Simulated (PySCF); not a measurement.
# PBE/aug-cc-pVTZ run of CO (SMILES [C-]#[O+])

Aim: the vertical ionisation energy of CO at PBE/aug-cc-pVTZ, from 2 runs. The job is set up through a Python script.

The calculation is run with PySCF 2.14.0.

2 further runs of the same task are left out: 2 set aside as unsound or not needed. Runs told in other sessions of the task aren't counted.

**What was measured.**

NIST CCCBDB quotes, for the gas: vertical ionisation energy 14.01 eV; dipole moment 0.11 D.

The runs below are set against these values where they give the same quantity.

## (1) The system as given

CO: 2 atoms, total charge 0, spin state singlet. SMILES: `[C-]#[O+]`. Geometry: relaxed at PBE0-D4/def2-TZVP.

Bond lengths: C1–O2 1.123 Å.

## (2) A single-point energy at PBE/aug-cc-pVTZ

Input file geometry.xyz:

```xyz
2

C      0.479900    -0.155100     0.247200
O     -0.479900     0.155100    -0.247200
```

Input file calc.py:

```python
from pyscf import gto, dft

molecule = gto.M(
    atom='geometry.xyz',
    max_memory=1860,
    verbose=3,
    basis='aug-cc-pvtz',
)

calc0 = dft.RKS(molecule)
calc0.xc = 'pbe'
calc0.grids.level = 5
calc0.conv_tol = 1e-10
calc0.kernel()
if not calc0.converged:
    calc0 = calc0.newton().run(calc0.mo_coeff, calc0.mo_occ)

energy = calc0.e_tot
print('E = %.10f Eh' % energy)
```

The run is started by

```
$ OMP_NUM_THREADS=1 python calc.py
```

Log:

```text
converged SCF energy = -113.230245495046
E = -113.2302454950 Eh
```

It took 7.5 s on 1 thread of Arm Neoverse N1, shared host; peak memory 0.42 GiB.

## (3) The doublet cation

Input file run.py:

```python
from pyscf import gto, dft

mol = gto.Mole()
mol.atom = '''
C      0.906880    -0.293097     0.467140
O     -0.906880     0.293097    -0.467140
'''
mol.max_memory = 1860
mol.verbose = 4
mol.unit = 'bohr'
mol.basis = 'aug-cc-pvtz'
mol.spin = 1
mol.charge = 1
mol.build()

mf = dft.UKS(mol)
mf.xc = 'pbe'
mf.grids.level = 5
mf.conv_tol = 1e-10
mf.kernel()
if not mf.converged:
    mf = mf.newton().run(mf.mo_coeff, mf.mo_occ)

e_final = mf.e_tot
print('Final energy', e_final)
```

The run is started by

```
$ OMP_NUM_THREADS=1 python run.py
```

Log:

```text
PySCF version 2.14.0

[INPUT] num. atoms = 2
[INPUT] num. electrons = 13
[INPUT] charge = 1
[INPUT] spin (= nelec alpha-beta = 2S) = 1
[INPUT] symmetry False subgroup None
[INPUT] Mole.unit = bohr
[INPUT] Symbol           X                Y                Z      unit          X                Y                Z       unit  Magmom
[INPUT]  1 C      0.479900229039  -0.155100252989   0.247199842309 AA    0.906880000000  -0.293097000000   0.467140000000 Bohr   0.0
[INPUT]  2 O     -0.479900229039   0.155100252989  -0.247199842309 AA   -0.906880000000   0.293097000000  -0.467140000000 Bohr   0.0

nuclear repulsion = 22.6117754070153
number of shells = 26
number of NR pGTOs = 116
number of NR cGTOs = 92
basis = aug-cc-pvtz
ecp = {}

******** <class 'pyscf.dft.uks.UKS'> ********
method = UKS
initial guess = minao
damping factor = 0
level_shift factor = 0
DIIS = <class 'pyscf.scf.diis.CDIIS'>
diis_start_cycle = 1
diis_space = 8
diis_damp = 0
SCF conv_tol = 1e-10
SCF conv_tol_grad = None
SCF max_cycles = 50
direct_scf = True
direct_scf_tol = 1e-13
number electrons alpha = 7  beta = 6
XC library pyscf.dft.libxc version 7.0.0
    S. Lehtola, C. Steigemann, M. J.T. Oliveira, and M. A.L. Marques.,  SoftwareX 7, 1–5 (2018)
XC functionals = pbe
    J. P. Perdew, K. Burke, and M. Ernzerhof.,  Phys. Rev. Lett. 77, 3865 (1996)
    J. P. Perdew, K. Burke, and M. Ernzerhof.,  Phys. Rev. Lett. 78, 1396 (1997)
    J. P. Perdew, K. Burke, and M. Ernzerhof.,  Phys. Rev. Lett. 77, 3865 (1996)
    J. P. Perdew, K. Burke, and M. Ernzerhof.,  Phys. Rev. Lett. 78, 1396 (1997)
radial grids:
    Treutler-Ahlrichs [JCP 102, 346 (1995); DOI:10.1063/1.469408] (M4) radial grids

becke partition: Becke, JCP 88, 2547 (1988); DOI:10.1063/1.454033
pruning grids: <function nwchem_prune>
grids dens level: 5
symmetrized grids: False
atomic radii adjust function: <function treutler_atomic_radii_adjust>
small_rho_cutoff = 0
Set gradient conv threshold to 1e-05
tot grids = 85960
init E= -113.402387308718
[... the frontier-level lines of each cycle are left out ...]

cycle= 1 E= -112.564254464543  delta_E= 0.838  |g|= 0.572  |ddm|= 0.842
cycle= 2 E= -109.733058077182  delta_E= 2.83  |g|= 2.53  |ddm|= 1.15
cycle= 3 E= -112.719356554717  delta_E= -2.99  |g|= 0.0633  |ddm|= 0.974
cycle= 4 E= -112.72069274165  delta_E= -0.00134  |g|= 0.035  |ddm|= 0.0461
cycle= 5 E= -112.72113819248  delta_E= -0.000445  |g|= 0.00412  |ddm|= 0.0171
cycle= 6 E= -112.721164066818  delta_E= -2.59e-05  |g|= 0.00184  |ddm|= 0.00573
cycle= 7 E= -112.721170945268  delta_E= -6.88e-06  |g|= 0.000446  |ddm|= 0.0036
cycle= 8 E= -112.721171522835  delta_E= -5.78e-07  |g|= 0.000106  |ddm|= 0.00133
cycle= 9 E= -112.721171528326  delta_E= -5.49e-09  |g|= 1.87e-05  |ddm|= 0.000109
cycle= 10 E= -112.721171528408  delta_E= -8.13e-11  |g|= 8.83e-06  |ddm|= 7.15e-06
Extra cycle  E= -112.721171527997  delta_E= 4.11e-10  |g|= 3.47e-05  |ddm|= 1.52e-05
converged SCF energy = -112.721171527997  <S^2> = 0.76366214  2S+1 = 2.0136158
Final energy -112.72117152799684
```

Wall time 13 s (1 thread of Arm Neoverse N1, shared host); peak memory 0.43 GiB.

## (4) What came out

Level: PBE/aug-cc-pVTZ.

| quantity | value |
| --- | --- |
| singlet CO: total energy | -113.23025 Eh |
| singlet CO: dipole moment | 0.24 D |
| singlet CO: HOMO energy | -9.03 eV |
| singlet CO: LUMO energy | -1.96 eV |
| singlet CO: HOMO–LUMO gap | 7.07 eV |
| doublet cation: total energy | -112.72117 Eh |
| doublet cation: HOMO energy (highest over α and β) | -21.80 eV |
| doublet cation: LUMO energy (lowest over α and β) | -18.37 eV |
| doublet cation: ⟨S²⟩ | 0.764 |
| vertical ionisation energy (to the doublet cation) | 13.853 eV |

What this shows: Removing an electron at fixed nuclei costs 13.85 eV (319 kcal/mol). The negative HOMO energy of the first species, 9.03 eV, lies 4.82 eV below that difference. The measured vertical value is 14.01 eV (NIST CCCBDB): this level is 0.16 eV (1.1 %) too low. At PBE/aug-cc-pVTZ: Experiment gives 0.11 D for the dipole moment (NIST CCCBDB), so the computed value is 0.13 D (117 %) too high.
